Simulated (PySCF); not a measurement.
All values below come from PBE-D3(BJ)/def2-TZVP // B3LYP-D3(BJ)/def2-TZVP (PySCF).

```python
import json, numpy as np
from pyscf import gto, dft
from fastk import lowrank_exchange
atoms = """
C      0.799892    -1.477019     1.844579
C      0.343378    -1.597286     0.426448
C     -0.246226    -0.233658     0.262591
C      1.115961    -0.403469     0.853843
H      1.619374    -2.117525     2.152334
H      0.064895    -1.280582     2.624504
H      0.586071    -2.337537    -0.315837
H     -0.297536     0.160813    -0.746504
H     -1.071005     0.069490     0.906744
H      2.068930    -0.046180     0.504485
"""
def scf(charge, spin, dm0=None):
    mol = gto.M(atom=atoms, basis='def2-tzvp', ecp={}, charge=charge, spin=spin, verbose=4, max_memory=3780)
    mf = dft.KS(mol, xc='pbe').density_fit(auxbasis="def2-universal-jkfit")
    mf.disp = 'd3bj'
    mf.grids.level = 3
    mf.conv_tol = 1e-8
    mf.max_cycle = 60
    mf.kernel(dm0)
    if not mf.converged:
        mf = mf.newton().run(mf.mo_coeff, mf.mo_occ).undo_soscf()
    return mf
mf = scf(0, 0)
lowrank_exchange(mf)  # same exchange matrices as the stock routine, built faster for response steps
e, occ = np.ravel(mf.mo_energy), np.ravel(mf.mo_occ)
ev = 27.211386245988
occupied, empty = np.sort(e[occ > 0]) * ev, np.sort(e[occ == 0]) * ev
print("highest occupied levels (eV):", np.round(occupied[-6:], 3))
print("lowest empty levels (eV):", np.round(empty[:6], 3))
res = dict(converged=bool(mf.converged), energy=mf.e_tot, dispersion=float(mf.get_dispersion()) if mf.do_disp() else 0.0, nlc=bool(mf.do_nlc()), nao=mf.mol.nao, cycles=mf.cycles,
           occupied=occupied[-8:].tolist(), empty=empty[:8].tolist(), dipole=mf.dip_moment().tolist(), s2=float(mf.spin_square()[0]),
           mulliken=mf.mulliken_pop(verbose=3)[1].tolist(), meta_lowdin=mf.mulliken_meta(verbose=3)[1].tolist())
mf.grids = dft.gen_grid.Grids(mf.mol).set(level=1).build()  # coarser grid for the response steps
for singlet, n in ((True, 6), (False, 3)):
    td = mf.TDA(); td.singlet = singlet; td.nstates = n; td.conv_tol = 1e-4; td.kernel(); td.analyze(verbose=3)
    res["singlets" if singlet else "triplets"] = dict(e=(td.e * ev).tolist(), converged=np.ravel(td.converged).tolist(), f=td.oscillator_strength().tolist() if singlet else None)
dm = mf.make_rdm1()
res["vertical"] = []
for charge, spin in [(1, 1)]:
    ion = scf(charge, spin, np.array([dm / 2, dm / 2]) if dm.ndim == 2 else dm.sum(0))
    res["vertical"].append(dict(charge=charge, spin=spin, energy=ion.e_tot, converged=bool(ion.converged), s2=float(ion.spin_square()[0]), homo=float(np.ravel(ion.mo_energy)[np.ravel(ion.mo_occ) > 0].max() * ev)))
json.dump(res, open("result.json", "w"))
```

Output (fastk is a local helper that only speeds up exchange builds; the second block of atomic charges is the meta-Löwdin one):

```
nuclear repulsion = 116.637692684391
number of shells = 68
number of NR pGTOs = 232
number of NR cGTOs = 160
basis = def2-tzvp
ecp = {}

******** <class 'pyscf.df.df_jk.DFRKS'> ********
method = DFRKS
initial guess = minao
damping factor = 0
level_shift factor = 0
DIIS = <class 'pyscf.scf.diis.CDIIS'>
diis_start_cycle = 1
diis_space = 8
diis_damp = 0
SCF conv_tol = 1e-08
SCF conv_tol_grad = None
SCF max_cycles = 60
direct_scf = False
XC library pyscf.dft.libxc version 7.1.2
    S. Lehtola, C. Steigemann, M. J. T. Oliveira, and M. A. L. Marques,  SoftwareX 7, 1–5 (2018)
XC functionals = pbe
    J. P. Perdew, K. Burke, and M. Ernzerhof,  Phys. Rev. Lett. 77, 3865 (1996)
    J. P. Perdew, K. Burke, and M. Ernzerhof,  Phys. Rev. Lett. 78, 1396 (1997)
    J. P. Perdew, K. Burke, and M. Ernzerhof,  Phys. Rev. Lett. 77, 3865 (1996)
    J. P. Perdew, K. Burke, and M. Ernzerhof,  Phys. Rev. Lett. 78, 1396 (1997)
radial grids:
    Treutler-Ahlrichs [JCP 102, 346 (1995); DOI:10.1063/1.469408] (M4) radial grids

becke partition: Becke, JCP 88, 2547 (1988); DOI:10.1063/1.454033
grids dens level: 3
symmetrized grids: False
small_rho_cutoff = 0
Initial guess from minao.
tot grids = 115320
Calc dispersion correction with DFTD3.
Parameters: xc=pbe, version=d3bj, atm=False
init E= -156.251880969426
  HOMO = -0.295321192606188  LUMO = -0.0278095631974828  gap/eV = 7.27936
cycle= 1 E= -155.741298778747  delta_E= 0.511  |g|= 0.45  |ddm|= 2.33
  HOMO = -0.129131751847638  LUMO = 0.062991301558352  gap/eV = 5.22793
cycle= 2 E= -155.648386892272  delta_E= 0.0929  |g|= 0.753  |ddm|= 2.02
  HOMO = -0.213095991642067  LUMO = 0.0363624544340145  gap/eV = 6.78811
cycle= 3 E= -155.798500025997  delta_E= -0.15  |g|= 0.0371  |ddm|= 1.51
  HOMO = -0.212585986236466  LUMO = 0.0354733662899782  gap/eV = 6.75004
cycle= 4 E= -155.798681781327  delta_E= -0.000182  |g|= 0.0238  |ddm|= 0.0676
  HOMO = -0.214149232745356  LUMO = 0.0350451111016159  gap/eV = 6.78092
cycle= 5 E= -155.798799422477  delta_E= -0.000118  |g|= 0.00799  |ddm|= 0.0238
  HOMO = -0.213647906945798  LUMO = 0.0352300949499491  gap/eV = 6.77232
cycle= 6 E= -155.798814407803  delta_E= -1.5e-05  |g|= 0.000655  |ddm|= 0.0068
  HOMO = -0.21365522046862  LUMO = 0.0351914873151619  gap/eV = 6.77146
cycle= 7 E= -155.798814522647  delta_E= -1.15e-07  |g|= 0.000178  |ddm|= 0.00166
  HOMO = -0.213662149232306  LUMO = 0.0351958870266329  gap/eV = 6.77177
cycle= 8 E= -155.798814531477  delta_E= -8.83e-09  |g|= 2.72e-05  |ddm|= 0.000469
  HOMO = -0.213664049813271  LUMO = 0.0351935967573245  gap/eV = 6.77176
Extra cycle  E= -155.798814531557  delta_E= -8.04e-11  |g|= 2.16e-05  |ddm|= 9.58e-05
converged SCF energy = -155.798814531557
highest occupied levels (eV): [-10.566 -10.278  -8.827  -7.77   -7.578  -5.814]
lowest empty levels (eV): [0.958 1.276 1.374 1.595 1.739 2.815]
Calc dispersion correction with DFTD3.
Parameters: xc=pbe, version=d3bj, atm=False
Dipole moment(X, Y, Z, Debye):  0.52012, -0.16659, -0.47486
 ** Mulliken atomic charges  **
charge of    0C =     -0.16814
charge of    1C =     -0.13851
charge of    2C =     -0.16828
charge of    3C =     -0.13858
charge of    4H =      0.09406
charge of    5H =      0.09013
charge of    6H =      0.12255
charge of    7H =      0.09409
charge of    8H =      0.09015
charge of    9H =      0.12252
 ** Mulliken atomic charges  **
charge of    0C =     -0.22498
charge of    1C =     -0.13106
charge of    2C =     -0.22498
charge of    3C =     -0.13107
charge of    4H =      0.11912
charge of    5H =      0.10707
charge of    6H =      0.12985
charge of    7H =      0.11912
charge of    8H =      0.10707
charge of    9H =      0.12985
tot grids = 35552

******** <class 'pyscf.tdscf.rks.TDA'> for <class 'pyscf.df.df_jk.DFRKS'> ********
nstates = 6 singlet
deg_eia_thresh = 1.000e-03
wfnsym = None
conv_tol = 0.0001
eigh lindep = 1e-12
eigh level_shift = 0
eigh max_cycle = 100

Excitation energies (eV)
[6.85633902 7.32305326 7.45076408 7.56671898 8.2437718  8.60586583]

** Singlet excitation energies and oscillator strengths **
Excited State   1:      6.85634 eV    180.83 nm  f=0.0002
Excited State   2:      7.32305 eV    169.31 nm  f=0.0914
Excited State   3:      7.45076 eV    166.40 nm  f=0.0013
Excited State   4:      7.56672 eV    163.85 nm  f=0.0118
Excited State   5:      8.24377 eV    150.40 nm  f=0.0880
Excited State   6:      8.60587 eV    144.07 nm  f=0.0000

******** <class 'pyscf.tdscf.rks.TDA'> for <class 'pyscf.df.df_jk.DFRKS'> ********
nstates = 3 triplet
deg_eia_thresh = 1.000e-03
wfnsym = None
conv_tol = 0.0001
eigh lindep = 1e-12
eigh level_shift = 0
eigh max_cycle = 100

Excitation energies (eV)
[6.44351465 6.61992726 7.00556527]

** Triplet excitation energies and oscillator strengths **
Excited State   1:      6.44351 eV    192.42 nm  f=0.0000
Excited State   2:      6.61993 eV    187.29 nm  f=0.0000
Excited State   3:      7.00557 eV    176.98 nm  f=0.0000

nuclear repulsion = 116.637692684391
number of shells = 68
number of NR pGTOs = 232
number of NR cGTOs = 160
basis = def2-tzvp
ecp = {}

******** <class 'pyscf.df.df_jk.DFUKS'> ********
method = DFUKS
initial guess = minao
damping factor = 0
level_shift factor = 0
DIIS = <class 'pyscf.scf.diis.CDIIS'>
diis_start_cycle = 1
diis_space = 8
diis_damp = 0
SCF conv_tol = 1e-08
SCF conv_tol_grad = None
SCF max_cycles = 60
direct_scf = False
number electrons alpha = 15  beta = 14
XC library pyscf.dft.libxc version 7.1.2
    S. Lehtola, C. Steigemann, M. J. T. Oliveira, and M. A. L. Marques,  SoftwareX 7, 1–5 (2018)
XC functionals = pbe
    J. P. Perdew, K. Burke, and M. Ernzerhof,  Phys. Rev. Lett. 77, 3865 (1996)
    J. P. Perdew, K. Burke, and M. Ernzerhof,  Phys. Rev. Lett. 78, 1396 (1997)
    J. P. Perdew, K. Burke, and M. Ernzerhof,  Phys. Rev. Lett. 77, 3865 (1996)
    J. P. Perdew, K. Burke, and M. Ernzerhof,  Phys. Rev. Lett. 78, 1396 (1997)
radial grids:
    Treutler-Ahlrichs [JCP 102, 346 (1995); DOI:10.1063/1.469408] (M4) radial grids

becke partition: Becke, JCP 88, 2547 (1988); DOI:10.1063/1.454033
grids dens level: 3
symmetrized grids: False
small_rho_cutoff = 0
tot grids = 115320
Calc dispersion correction with DFTD3.
Parameters: xc=pbe, version=d3bj, atm=False
init E= -155.798814531557
  alpha nocc = 15  HOMO = -0.213664248778869  LUMO = 0.0351946461679074
  beta  nocc = 14  HOMO = -0.27848592836487  LUMO = -0.213664248778858

WARN: HOMO -0.213664248778869 >= LUMO -0.213664248778858

cycle= 1 E= -155.416343018332  delta_E= 0.382  |g|= 0.268  |ddm|= 0.666
  alpha nocc = 15  HOMO = -0.581533934422993  LUMO = -0.266396462761609
  beta  nocc = 14  HOMO = -0.608342539670111  LUMO = -0.547993147080572
  HOMO = -0.581533934423  LUMO = -0.547993147081  gap/eV = 0.91269
cycle= 2 E= -155.353503555926  delta_E= 0.0628  |g|= 0.463  |ddm|= 0.732
  alpha nocc = 15  HOMO = -0.513646289751254  LUMO = -0.201492931196789
  beta  nocc = 14  HOMO = -0.549538254991373  LUMO = -0.47469952060732
  HOMO = -0.513646289751  LUMO = -0.474699520607  gap/eV = 1.05980
cycle= 3 E= -155.459509739342  delta_E= -0.106  |g|= 0.0639  |ddm|= 0.316
  alpha nocc = 15  HOMO = -0.505217040983723  LUMO = -0.190981818851121
  beta  nocc = 14  HOMO = -0.53649919783255  LUMO = -0.464275258352728
  HOMO = -0.505217040984  LUMO = -0.464275258353  gap/eV = 1.11408
cycle= 4 E= -155.461188450026  delta_E= -0.00168  |g|= 0.0322  |ddm|= 0.0596
  alpha nocc = 15  HOMO = -0.503775314359423  LUMO = -0.189190941221835
  beta  nocc = 14  HOMO = -0.53686365897576  LUMO = -0.460930150201825
  HOMO = -0.503775314359  LUMO = -0.460930150202  gap/eV = 1.16588
cycle= 5 E= -155.461694601458  delta_E= -0.000506  |g|= 0.00371  |ddm|= 0.0206
  alpha nocc = 15  HOMO = -0.504289578212283  LUMO = -0.188898216489541
  beta  nocc = 14  HOMO = -0.536771920900846  LUMO = -0.460594488481537
  HOMO = -0.504289578212  LUMO = -0.460594488482  gap/eV = 1.18900
cycle= 6 E= -155.461703365373  delta_E= -8.76e-06  |g|= 0.00123  |ddm|= 0.00511
  alpha nocc = 15  HOMO = -0.504561690890032  LUMO = -0.188939316204657
  beta  nocc = 14  HOMO = -0.537001364627308  LUMO = -0.460573227117532
  HOMO = -0.50456169089  LUMO = -0.460573227118  gap/eV = 1.19699
cycle= 7 E= -155.461704586552  delta_E= -1.22e-06  |g|= 0.000267  |ddm|= 0.00193
  alpha nocc = 15  HOMO = -0.50458676526938  LUMO = -0.188930772791597
  beta  nocc = 14  HOMO = -0.537005102212261  LUMO = -0.460558916018634
  HOMO = -0.504586765269  LUMO = -0.460558916019  gap/eV = 1.19806
cycle= 8 E= -155.46170464291  delta_E= -5.64e-08  |g|= 0.000133  |ddm|= 0.000546
  alpha nocc = 15  HOMO = -0.504588301110363  LUMO = -0.188929736529339
  beta  nocc = 14  HOMO = -0.537010548739028  LUMO = -0.460554952661507
  HOMO = -0.50458830111  LUMO = -0.460554952662  gap/eV = 1.19821
cycle= 9 E= -155.46170465419  delta_E= -1.13e-08  |g|= 2.23e-05  |ddm|= 0.000206
  alpha nocc = 15  HOMO = -0.50458531827918  LUMO = -0.188928910203717
  beta  nocc = 14  HOMO = -0.537007827794441  LUMO = -0.460553082888751
  HOMO = -0.504585318279  LUMO = -0.460553082889  gap/eV = 1.19818
cycle= 10 E= -155.461704654502  delta_E= -3.12e-10  |g|= 5.5e-06  |ddm|= 3.7e-05
  alpha nocc = 15  HOMO = -0.504586063670651  LUMO = -0.188929938480673
  beta  nocc = 14  HOMO = -0.537009000538204  LUMO = -0.460554080798421
  HOMO = -0.504586063671  LUMO = -0.460554080798  gap/eV = 1.19817
Extra cycle  E= -155.461704654493  delta_E= 8.53e-12  |g|= 7.26e-06  |ddm|= 1.1e-05
converged SCF energy = -155.461704654493  <S^2> = 0.75503986  2S+1 = 2.0050335
```

Cost: roughly 70 core-seconds.
